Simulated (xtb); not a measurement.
xtb input (GFN2-xTB):

```bash
xtb mol.xyz --gfn 2 --sp --chrg 1 --uhf 1
```
mol.xyz:
```
2

Cl    -0.00000000    -0.00000000    -0.95498874
Cl     0.00000000     0.00000000     0.95498874
```

Output:

```
-----------------------------------------------------------
     |                   =====================                   |
     |                           x T B                           |
     |                   =====================                   |
     |                         S. Grimme                         |
     |          Mulliken Center for Theoretical Chemistry        |
     |                    University of Bonn                     |
      -----------------------------------------------------------

   xtb is free software: you can redistribute it and/or modify it under
   the terms of the GNU Lesser General Public License as published by
   the Free Software Foundation, either version 3 of the License, or
   (at your option) any later version.

   xtb is distributed in the hope that it will be useful,
   but WITHOUT ANY WARRANTY; without even the implied warranty of
   MERCHANTABILITY or FITNESS FOR A PARTICULAR PURPOSE.  See the
   GNU Lesser General Public License for more details.

   Cite this work as:
   * C. Bannwarth, E. Caldeweyher, S. Ehlert, A. Hansen, P. Pracht,
     J. Seibert, S. Spicher, S. Grimme, WIREs Comput. Mol. Sci., 2020, 11,
     e01493. DOI: 10.1002/wcms.1493

   for GFN2-xTB:
   * C. Bannwarth, S. Ehlert and S. Grimme., J. Chem. Theory Comput., 2019,
     15, 1652-1671. DOI: 10.1021/acs.jctc.8b01176
   for GFN1-xTB:
   * S. Grimme, C. Bannwarth, P. Shushkov, J. Chem. Theory Comput., 2017,
     13, 1989-2009. DOI: 10.1021/acs.jctc.7b00118
   for GFN0-xTB:
   * P. Pracht, E. Caldeweyher, S. Ehlert, S. Grimme, ChemRxiv, 2019, preprint.
     DOI: 10.26434/chemrxiv.8326202.v1
   for GFN-FF:
   * S. Spicher and S. Grimme, Angew. Chem. Int. Ed., 2020, 59, 15665-15673.
     DOI: 10.1002/anie.202004239

   for ALPB and GBSA implicit solvation:
   * S. Ehlert, M. Stahn, S. Spicher, S. Grimme, J. Chem. Theory Comput.,
     2021, 17, 4250-4261. DOI: 10.1021/acs.jctc.1c00471

   for ddCOSMO and CPCM-X implicit solvation:
   * M. Stahn, S. Ehlert, S. Grimme, J. Phys. Chem. A,
     2023, XX, XXXX-XXXX. DOI: 10.1021/acs.jpca.3c04382

   for DFT-D4:
   * E. Caldeweyher, C. Bannwarth and S. Grimme, J. Chem. Phys., 2017,
     147, 034112. DOI: 10.1063/1.4993215
   * E. Caldeweyher, S. Ehlert, A. Hansen, H. Neugebauer, S. Spicher,
     C. Bannwarth and S. Grimme, J. Chem. Phys., 2019, 150, 154122.
     DOI: 10.1063/1.5090222
   * E. Caldeweyher, J.-M. Mewes, S. Ehlert and S. Grimme, Phys. Chem. Chem. Phys.
     2020, 22, 8499-8512. DOI: 10.1039/D0CP00502A

   for sTDA-xTB:
   * S. Grimme and C. Bannwarth, J. Chem. Phys., 2016, 145, 054103.
     DOI: 10.1063/1.4959605

   in the mass-spec context:
   * V. Asgeirsson, C. Bauer and S. Grimme, Chem. Sci., 2017, 8, 4879.
     DOI: 10.1039/c7sc00601b
   * J. Koopman and S. Grimme, ACS Omega 2019, 4, 12, 15120-15133.
     DOI: 10.1021/acsomega.9b02011

   for metadynamics refer to:
   * S. Grimme, J. Chem. Theory Comput., 2019, 155, 2847-2862
     DOI: 10.1021/acs.jctc.9b00143

   for SPH calculations refer to:
   * S. Spicher and S. Grimme, J. Chem. Theory Comput., 2021, 17, 1701-1714
     DOI: 10.1021/acs.jctc.0c01306

   for ONIOM refer to:
   * C. Plett, A. Katbashev, S. Ehlert, S. Grimme, M. Bursch,
     Phys. Chem. Chem. Phys., 2023, 25, 17860-17868. DOI: 10.1039/D3CP02178E

   for DIPRO refer to:
   * J. Kohn, N. Gildemeister, S. Grimme, D. Fazzi, A. Hansen,
     J. Chem. Phys., 2023, just accepted.

   for PTB refer to:
   * S. Grimme, M. Mueller, A. Hansen, J. Chem. Phys., 2023, 158, 124111.
     DOI: 10.1063/5.0137838

   with help from (in alphabetical order)
   P. Atkinson, C. Bannwarth, F. Bohle, G. Brandenburg, E. Caldeweyher
   M. Checinski, S. Dohm, S. Ehlert, S. Ehrlich, I. Gerasimov, C. Hölzer
   A. Katbashev, J. Kohn, J. Koopman, C. Lavigne, S. Lehtola, F. März, M. Müller,
   F. Musil, H. Neugebauer, J. Pisarek, C. Plett, P. Pracht, F. Pultar,
   J. Seibert, P. Shushkov, S. Spicher, M. Stahn, M. Steiner, T. Strunk,
   J. Stückrath, T. Rose, and J. Unsleber

   ID    Z sym.   atoms
    1   17 Cl     1, 2

           -------------------------------------------------
          |                Calculation Setup                |
           -------------------------------------------------

           -------------------------------------------------
          |                 G F N 2 - x T B                 |
           -------------------------------------------------

        Reference                      10.1021/acs.jctc.8b01176
      * Hamiltonian:
        H0-scaling (s, p, d)           1.850000    2.230000    2.230000
        zeta-weighting                 0.500000
      * Dispersion:
        s8                             2.700000
        a1                             0.520000
        a2                             5.000000
        s9                             5.000000
      * Repulsion:
        kExp                           1.500000    1.000000
        rExp                           1.000000
      * Coulomb:
        alpha                          2.000000
        third order                    shell-resolved
        anisotropic                    true
        a3                             3.000000
        a5                             4.000000
        cn-shift                       1.200000
        cn-exp                         4.000000
        max-rad                        5.000000

          ...................................................
          :                      SETUP                      :
          :.................................................:
          :  # basis functions                  20          :
          :  # atomic orbitals                  18          :
          :  # shells                            6          :
          :  # electrons                        13          :
          :  max. iterations                   250          :
          :  Hamiltonian                  GFN2-xTB          :
          :  restarted?                      false          :
          :  GBSA solvation                  false          :
          :  PC potential                    false          :
          :  electronic temp.          300.0000000     K    :
          :  accuracy                    1.0000000          :
          :  -> integral cutoff          0.2500000E+02      :
          :  -> integral neglect         0.1000000E-07      :
          :  -> SCF convergence          0.1000000E-05 Eh   :
          :  -> wf. convergence          0.1000000E-03 e    :
          :  Broyden damping             0.4000000          :
          :  net charge                          1          :
          :  unpaired electrons                  1          :
          ...................................................

 iter      E             dE          RMSdq      gap      omega  full diag
   1     -8.4971424 -0.849714E+01  0.623E+00    4.23       0.0  T
   2     -8.4971780 -0.356132E-04  0.368E+00    4.23       1.0  T
   3     -8.4972000 -0.220168E-04  0.820E-02    4.24       1.0  T
   4     -8.4972007 -0.662130E-06  0.404E-02    4.25       1.7  T
   5     -8.4972009 -0.224921E-06  0.360E-03    4.25      19.6  T
   6     -8.4972009 -0.461911E-09  0.477E-05    4.25    1483.2  T
   7     -8.4972009 -0.710543E-14  0.307E-06    4.25   23055.1  T

   *** convergence criteria satisfied after 7 iterations ***

         #    Occupation            Energy/Eh            Energy/eV
      -------------------------------------------------------------
         1        2.0000           -1.3789141             -37.5222
         2        2.0000           -1.2938297             -35.2069
         3        2.0000           -0.8576746             -23.3385
         4        2.0000           -0.8152540             -22.1842
         5        2.0000           -0.8152540             -22.1842
         6        1.5000           -0.7327898             -19.9402
         7        1.5000           -0.7327898             -19.9402 (HOMO)
         8                         -0.5766782             -15.6922 (LUMO)
         9                         -0.3153893              -8.5822
        10                         -0.3153893              -8.5822
        11                         -0.3100694              -8.4374
        12                         -0.3100694              -8.4374
       ...                                ...                  ...
        18                         -0.1204528              -3.2777
      -------------------------------------------------------------
                  HL-Gap            0.1561115 Eh            4.2480 eV
             Fermi-level           -0.6937619 Eh          -18.8782 eV

 SCC (total)                   0 d,  0 h,  0 min,  0.005 sec
 SCC setup                      ...        0 min,  0.000 sec (  1.543%)
 Dispersion                     ...        0 min,  0.001 sec ( 10.138%)
 classical contributions        ...        0 min,  0.000 sec (  0.225%)
 integral evaluation            ...        0 min,  0.001 sec ( 15.648%)
 iterations                     ...        0 min,  0.003 sec ( 55.852%)
 molecular gradient             ...        0 min,  0.001 sec (  9.663%)
 printout                       ...        0 min,  0.000 sec (  6.592%)

         :::::::::::::::::::::::::::::::::::::::::::::::::::::
         ::                     SUMMARY                     ::
         :::::::::::::::::::::::::::::::::::::::::::::::::::::
         :: total energy              -8.495523659451 Eh    ::
         :: gradient norm              0.026129490939 Eh/a0 ::
         :: HOMO-LUMO gap              4.248010819194 eV    ::
         ::.................................................::
         :: SCC energy                -8.497200882324 Eh    ::
         :: -> isotropic ES            0.152063261286 Eh    ::
         :: -> anisotropic ES          0.002316100647 Eh    ::
         :: -> anisotropic XC          0.000525357551 Eh    ::
         :: -> dispersion             -0.000652360458 Eh    ::
         :: repulsion energy           0.001677222872 Eh    ::
         :: add. restraining           0.000000000000 Eh    ::
         :: total charge               1.000000000000 e     ::
         :::::::::::::::::::::::::::::::::::::::::::::::::::::

           -------------------------------------------------
          |                Property Printout                |
           -------------------------------------------------

    * Orbital Energies and Occupations

         #    Occupation            Energy/Eh            Energy/eV
      -------------------------------------------------------------
         1        2.0000           -1.3789141             -37.5222
         2        2.0000           -1.2938297             -35.2069
         3        2.0000           -0.8576746             -23.3385
         4        2.0000           -0.8152540             -22.1842
         5        2.0000           -0.8152540             -22.1842
         6        1.5000           -0.7327898             -19.9402
         7        1.5000           -0.7327898             -19.9402 (HOMO)
         8                         -0.5766782             -15.6922 (LUMO)
         9                         -0.3153893              -8.5822
        10                         -0.3153893              -8.5822
        11                         -0.3100694              -8.4374
        12                         -0.3100694              -8.4374
        13                         -0.3059427              -8.3251
        14                         -0.3059427              -8.3251
        15                         -0.2954856              -8.0406
        16                         -0.2954856              -8.0406
        17                         -0.2950429              -8.0285
        18                         -0.1204528              -3.2777
      -------------------------------------------------------------
                  HL-Gap            0.1561115 Eh            4.2480 eV
Note: The following floating-point exceptions are signalling: IEEE_UNDERFLOW_FLAG IEEE_DENORMAL
normal termination of xtb
             Fermi-level           -0.6937619 Eh          -18.8782 eV

     #   Z          covCN         q      C6AA      α(0)
     1  17 Cl       0.979     0.500    85.457    14.143
     2  17 Cl       0.979     0.500    85.457    14.143

 Mol. C6AA /au·bohr⁶  :        341.826904
 Mol. C8AA /au·bohr⁸  :      14262.235747
 Mol. α(0) /au        :         28.285488

Wiberg/Mayer (AO) data.
largest (>0.10) Wiberg bond orders for each atom

 ---------------------------------------------------------------------------
     #   Z sym  total        # sym  WBO       # sym  WBO       # sym  WBO
 ---------------------------------------------------------------------------
     1  17 Cl   1.333 --     2 Cl   1.333
     2  17 Cl   1.333 --     1 Cl   1.333
 ---------------------------------------------------------------------------

Topologies differ in total number of bonds
Writing topology from bond orders to xtbtopo.mol

molecular dipole:
                 x           y           z       tot (Debye)
 q only:        0.000       0.000      -0.000
   full:       -0.000      -0.000      -0.000       0.000
molecular quadrupole (traceless):
                xx          xy          yy          xz          yz          zz
 q only:       -1.628       0.000      -1.628       0.000       0.000       3.257
  q+dip:       -1.907       0.000      -1.907      -0.000       0.000       3.813
   full:       -2.380      -0.000      -2.380      -0.000       0.000       4.761

           -------------------------------------------------
          | TOTAL ENERGY               -8.495523659451 Eh   |
          | GRADIENT NORM               0.026129490939 Eh/α |
          | HOMO-LUMO GAP               4.248010819194 eV   |
           -------------------------------------------------

------------------------------------------------------------------------
------------------------------------------------------------------------
 total:
 SCF:
```
